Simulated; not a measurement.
**SiH+ (triplet): correlated methods under varied settings**

What do other methods and options give for SiH+ (triplet) at this geometry, and how long do they take?

Program: an electronic-structure code, Gaussian basis. Level of theory: the settings change from run to run. These are calculated values, not measurements.

6 further runs of the same task are left out: 2 for a known fault of the program, 2 that didn't finish, 2 set aside as unsound or not needed.

### Step 1. The geometry

The geometry is a PBE0/def2-TZVP stationary point (not a proven minimum) of the parent state, kept for this charge and spin.

2 atoms, charge 1, spin multiplicity 3.

Atoms are counted from 1 here; the program's logs count them from 0.

Bond lengths: Si1–H2 1.519 Å.

### Step 2. CISD/cc-pVQZ

File in.yaml:

```yaml
crystal:
  periodic: [false, false, false]
  atoms:
    - {symbol: Si, position_ang: [0.000000, 0.000000, 0.000000]}
    - {symbol: H, position_ang: [0.000000, 0.000000, 1.518600]}
basis:
  gaussian: {orbitals: cc-pVQZ}
total_charge: 1
magnetization: {spin_polarized: false, initial_magnetization: 2}
hamiltonian: {pseudopotentials: {relativity: scalar}}
correlation: {active_space: {ras: {orbitals: [1, 2, 81], electrons: 4, max_holes: 2, max_particles: 2}, fixed_orbitals: true}}
```

Command:

```
> dft run in.yaml --threads 1 --pin off --events-out ev --progress --plain --max-ram 2393MiB
```

Log:

```text
Functional definition: HF
  name "HF"
  cite "Fock, Z. Phys. 61, 126 (1930) doi:10.1007/BF01340294"
  parent pbe
  exchange = exact_x
  correlation = 0
525 factors; integrals over basis functions are off by at most 1.3e-3 eV
mean field evaluation 1: about -7881.2341 eV, gradient 6.3e0 eV
mean field evaluation 2: about -7881.2364 eV, gradient 6.3e0 eV
mean field evaluation 4: about -7881.6771 eV, gradient 1.2e0 eV
mean field evaluation 8: about -7881.7330 eV, gradient 2.3e-1 eV
mean field evaluation 16: about -7881.7519 eV, gradient 5.2e-1 eV
mean field -7881.73461386 eV, -289.6484046276 hartree, gradient 1.8e-6 eV, S^2 2.000000; 2 other end points of the search recorded, 0 dependent functions left out
reference -7881.73461386 eV, -289.6484046276 hartree; 8, 6 occupied and 81, 83 virtual orbitals, 525 factors
state -7883.71840469 eV, -289.7213075962 hartree
Total energy: -7883.71840469 eV, -289.7213075962 hartree
Relativity: scalar
```

It took 2.8 s on 1 thread of Arm Neoverse V2, shared host; peak memory 0.26 GiB.

From the report: 21,320 determinants.

### Step 3. BCCD(T) on ROHF/6-31++G**

File in.yaml:

```yaml
crystal:
  periodic: [false, false, false]
  atoms:
    - {symbol: Si, position_ang: [0.000000, 0.000000, 0.000000]}
    - {symbol: H, position_ang: [0.000000, 0.000000, 1.518600]}
basis:
  gaussian: {orbitals: "6-31++G**", point_charges: [{charge: 0.50, position_ang: [3.722, -0.725, 0.745]}]}
total_charge: 1
magnetization: {spin_polarized: false, initial_magnetization: 2}
correlation: {method: bccd_t, electrons: outside_noble_gas}
```

The command is unchanged.

Log:

```text
Functional definition: HF
  name "HF"
  cite "Fock, Z. Phys. 61, 126 (1930) doi:10.1007/BF01340294"
  parent pbe
  exchange = exact_x
  correlation = 0
248 factors; integrals over basis functions are off by at most 6.1e-4 eV
mean field evaluation 1: about -7864.0254 eV, gradient 5.2e0 eV
mean field evaluation 2: about -7864.0287 eV, gradient 5.2e0 eV
mean field evaluation 4: about -7864.4159 eV, gradient 9.6e-1 eV
mean field evaluation 8: about -7864.4540 eV, gradient 4.3e-4 eV
mean field evaluation 16: about -7864.4101 eV, gradient 9.5e-1 eV
mean field evaluation 32: about -7864.3123 eV, gradient 2.4e-1 eV
mean field evaluation 64: about -7864.2732 eV, gradient 9.6e-1 eV
mean field -7864.45398769 eV, -289.0133533293 hartree, gradient 3.2e-7 eV, S^2 2.000000; 5 other end points of the search recorded, 0 dependent functions left out
mean field evaluation 96: about -7864.5479 eV, gradient 2.6e-1 eV
determinant -7864.45398769 eV, -289.0133533293 hartree, with singles and doubles -7866.00755783 eV, -289.0704459789 hartree
determinant -7864.30657861 eV, -289.0079361454 hartree, with singles and doubles -7865.86693396 eV, -289.0652781468 hartree
determinant -7864.45398769 eV, -289.0133533293 hartree, with singles and doubles -7866.00963146 eV, -289.0705221832 hartree
determinant -7864.30657861 eV, -289.0079361454 hartree, with singles and doubles -7865.86723079 eV, -289.0652890554 hartree
mean field evaluation 128: about -7864.3863 eV, gradient 1.9e0 eV
5 core orbitals not correlated: weight in the atoms' cores, before any rotation towards them, 1.000 or more for the frozen orbitals, at most 0.000 for the correlated occupied ones
reference -7864.45398769 eV, -289.0133533293 hartree; 3, 1 occupied and 21, 23 virtual orbitals, 248 factors
second order -1.07229645 eV of doubles, -0.04707397 eV of singles
cycle   1  -1.56269309 eV  change   -7.0e-3 eV  update   7.7e-3
cycle   2  -1.55976949 eV  change    2.9e-3 eV  update   3.2e-3
cycle   3  -1.55857520 eV  change    1.2e-3 eV  update   1.8e-3
cycle   4  -1.55926540 eV  change   -6.9e-4 eV  update   6.6e-4
cycle   5  -1.55948307 eV  change   -2.2e-4 eV  update   1.9e-4
cycle   6  -1.55957761 eV  change   -9.5e-5 eV  update   6.3e-5
cycle   7  -1.55960050 eV  change   -2.3e-5 eV  update   1.6e-5
cycle   8  -1.55960165 eV  change   -1.1e-6 eV  update   4.6e-6
perturbative correction -0.02851630 eV, -0.0010479545 hartree
Total energy: -7866.04210564 eV, -289.0717155874 hartree
```

It took 0.54 s on 1 thread of Arm Neoverse V2, shared host.

From the report: correlation -1.5881 eV; largest double amplitude 0.08.

### Step 4. CISDT/def2-SVPD

File in.yaml:

```yaml
crystal:
  periodic: [false, false, false]
  atoms:
    - {symbol: Si, position_ang: [0.000000, 0.000000, 0.000000]}
    - {symbol: H, position_ang: [0.000000, 0.000000, 1.518600]}
basis:
  gaussian: {orbitals: def2-SVPD}
total_charge: 1
magnetization: {spin_polarized: false, initial_magnetization: 2}
correlation: {active_space: {ras: {orbitals: [1, 2, 24], electrons: 4, max_holes: 3, max_particles: 3}, fixed_orbitals: true}}
output: {forces: true}
```

Launched as before.

Log:

```text
Functional definition: HF
  name "HF"
  cite "Fock, Z. Phys. 61, 126 (1930) doi:10.1007/BF01340294"
  parent pbe
  exchange = exact_x
  correlation = 0
311 factors; integrals over basis functions are off by at most 1.1e-3 eV
mean field evaluation 1: about -7863.6526 eV, gradient 5.1e0 eV
mean field evaluation 2: about -7863.6526 eV, gradient 5.1e0 eV
mean field evaluation 4: about -7864.0484 eV, gradient 1.0e0 eV
mean field evaluation 8: about -7864.0925 eV, gradient 7.7e-4 eV
mean field evaluation 16: about -7864.0925 eV, gradient 1.1e-3 eV
mean field -7864.09249538 eV, -289.0000687317 hartree, gradient 1.2e-6 eV, S^2 2.000000; 2 other end points of the search recorded, 0 dependent functions left out
reference -7864.09249538 eV, -289.0000687317 hartree; 8, 6 occupied and 24, 26 virtual orbitals, 311 factors
state -7865.84733919 eV, -289.0645580525 hartree
the calculation of the forces begins
Total energy: -7865.84733919 eV, -289.0645580525 hartree
Atom 0 at     0.000000     0.000000     0.000000 Å, force    -0.000000     0.000000    -0.397366 eV/Å
Atom 1 at     0.000000     0.000000     1.518600 Å, force     0.000000    -0.000000     0.397366 eV/Å
Dipole moment:    -0.000000     0.000000     0.030974 e Å
```

Wall time 0.6 s (1 thread of Arm Neoverse V2, shared host).

From the report: 12,022 determinants.

### Step 5. CASCI(14,8)/6-31G*

File in.yaml:

```yaml
crystal:
  periodic: [false, false, false]
  atoms:
    - {symbol: Si, position_ang: [0.000000, 0.000000, 0.000000]}
    - {symbol: H, position_ang: [0.000000, 0.000000, 1.518600]}
basis:
  gaussian: {orbitals: "6-31G*"}
total_charge: 1
magnetization: {spin_polarized: false, initial_magnetization: 2}
hamiltonian: {pseudopotentials: {relativity: scalar}}
correlation: {active_space: {window: {electrons: 14, orbitals: 8}, fixed_orbitals: true, states: [{multiplicity: 3, weights: [1, 0.5]}]}}
```

Launched as before.

Log:

```text
Functional definition: HF
  name "HF"
  cite "Fock, Z. Phys. 61, 126 (1930) doi:10.1007/BF01340294"
  parent pbe
  exchange = exact_x
  correlation = 0
317 factors; integrals over basis functions are off by at most 3.5e-8 eV
mean field evaluation 1: about -7880.5751 eV, gradient 5.0e0 eV
mean field evaluation 2: about -7880.5779 eV, gradient 5.0e0 eV
mean field evaluation 4: about -7880.9318 eV, gradient 8.9e-1 eV
mean field evaluation 8: about -7880.9660 eV, gradient 2.0e-4 eV
mean field evaluation 16: about -7880.9660 eV, gradient 1.3e-6 eV
mean field -7880.96604737 eV, -289.6201603301 hartree, gradient 2.9e-6 eV, S^2 2.000000; 2 other end points of the search recorded, 0 dependent functions left out
reference -7880.96604737 eV, -289.6201603301 hartree; 8, 6 occupied and 13, 15 virtual orbitals, 317 factors
state -7880.96731381 eV, -289.6202068710 hartree
state -7873.57499106 eV, -289.3485440205 hartree
Total energy: -7878.50320623 eV, -289.5296525875 hartree
Relativity: scalar
```

It took 0.12 s on 1 thread of Arm Neoverse V2, shared host.

From the report: 20 determinants; active occupations (of the averaged states) 2.00, 2.00, 2.00, 2.00, 2.00, 1.67, 1.33, 1.00.

### Step 6. CASSCF(2,4)/6-31G

File in.yaml:

```yaml
crystal:
  periodic: [false, false, false]
  atoms:
    - {symbol: Si, position_ang: [0.000000, 0.000000, 0.000000]}
    - {symbol: H, position_ang: [0.000000, 0.000000, 1.518600]}
basis:
  gaussian: {orbitals: 6-31G}
total_charge: 1
magnetization: {spin_polarized: false, initial_magnetization: 2}
correlation: {active_space: {window: {electrons: 2, orbitals: 4}}}
```

The command is unchanged.

Log:

```text
Functional definition: HF
  name "HF"
  cite "Fock, Z. Phys. 61, 126 (1930) doi:10.1007/BF01340294"
  parent pbe
  exchange = exact_x
  correlation = 0
172 factors; integrals over basis functions are off by at most 2.1e-4 eV
mean field evaluation 1: about -7865.4777 eV, gradient 4.3e0 eV
mean field evaluation 2: about -7865.4802 eV, gradient 4.3e0 eV
mean field evaluation 4: about -7865.7892 eV, gradient 7.9e-1 eV
mean field evaluation 8: about -7865.8172 eV, gradient 9.5e-5 eV
mean field evaluation 16: about -7865.8172 eV, gradient 2.6e-5 eV
mean field -7865.81721010 eV, -289.0634508288 hartree, gradient 5.1e-7 eV, S^2 2.000000; 2 other end points of the search recorded, 0 dependent functions left out
reference -7865.81721010 eV, -289.0634508288 hartree; 8, 6 occupied and 7, 9 virtual orbitals, 172 factors
state -7865.83436707 eV, -289.0640813358 hartree
Total energy: -7865.83436707 eV, -289.0640813358 hartree
```

Wall time 0.15 s (1 thread of Arm Neoverse V2, shared host).

From the report: 16 determinants; active occupations 1.00, 1.00, 0.00, 0.00.

### Step 7. CCSD(T) on ROHF/6-31++G**

File in.yaml:

```yaml
crystal:
  periodic: [false, false, false]
  atoms:
    - {symbol: Si, position_ang: [0.000000, 0.000000, 0.000000]}
    - {symbol: H, position_ang: [0.000000, 0.000000, 1.518600]}
basis:
  gaussian: {orbitals: "6-31++G**"}
total_charge: 1
magnetization: {spin_polarized: false, initial_magnetization: 2}
correlation: {method: ccsd_t, electrons: valence}
```

The command is unchanged.

Log:

```text
Functional definition: HF
  name "HF"
  cite "Fock, Z. Phys. 61, 126 (1930) doi:10.1007/BF01340294"
  parent pbe
  exchange = exact_x
  correlation = 0
248 factors; integrals over basis functions are off by at most 6.1e-4 eV
mean field evaluation 1: about -7865.7848 eV, gradient 5.2e0 eV
mean field evaluation 2: about -7865.7881 eV, gradient 5.2e0 eV
mean field evaluation 4: about -7866.1754 eV, gradient 9.6e-1 eV
mean field evaluation 8: about -7866.2143 eV, gradient 2.6e-4 eV
mean field evaluation 16: about -7866.2083 eV, gradient 9.6e-2 eV
mean field evaluation 32: about -7866.2143 eV, gradient 3.0e-6 eV
mean field -7866.21430336 eV, -289.0780437369 hartree, gradient 3.0e-6 eV, S^2 2.000000; 2 other end points of the search recorded, 0 dependent functions left out
mean field evaluation 64: about -7866.3159 eV, gradient 1.4e-3 eV
5 core orbitals not correlated: weight in the atoms' cores, before any rotation towards them, 1.000 or more for the frozen orbitals, at most 0.000 for the correlated occupied ones
reference -7866.21430336 eV, -289.0780437369 hartree; 3, 1 occupied and 21, 23 virtual orbitals, 248 factors
second order -1.07240760 eV of doubles, -0.04656741 eV of singles
cycle   1  -1.38085826 eV  change   -2.6e-1 eV  update   4.9e-2
cycle   2  -1.52854663 eV  change   -1.5e-1 eV  update   2.8e-2
cycle   3  -1.55221397 eV  change   -2.4e-2 eV  update   1.2e-2
cycle   4  -1.55874915 eV  change   -6.5e-3 eV  update   3.4e-3
cycle   5  -1.55708588 eV  change    1.7e-3 eV  update   7.8e-4
cycle   6  -1.55757261 eV  change   -4.9e-4 eV  update   2.3e-4
cycle   7  -1.55754579 eV  change    2.7e-5 eV  update   7.2e-5
cycle   8  -1.55752088 eV  change    2.5e-5 eV  update   2.3e-5
cycle   9  -1.55753587 eV  change   -1.5e-5 eV  update   6.8e-6
cycle  10  -1.55753262 eV  change    3.3e-6 eV  update   1.6e-6
perturbative correction -0.03220996 eV, -0.0011836941 hartree
Total energy: -7867.80404594 eV, -289.1364656991 hartree
```

Run time: 0.27 s. Hardware: 1 thread of Arm Neoverse V2, shared host.

From the report: correlation -1.5897 eV; T1 0.041; largest double amplitude 0.06.

(Part 1 of 2 ends here.)
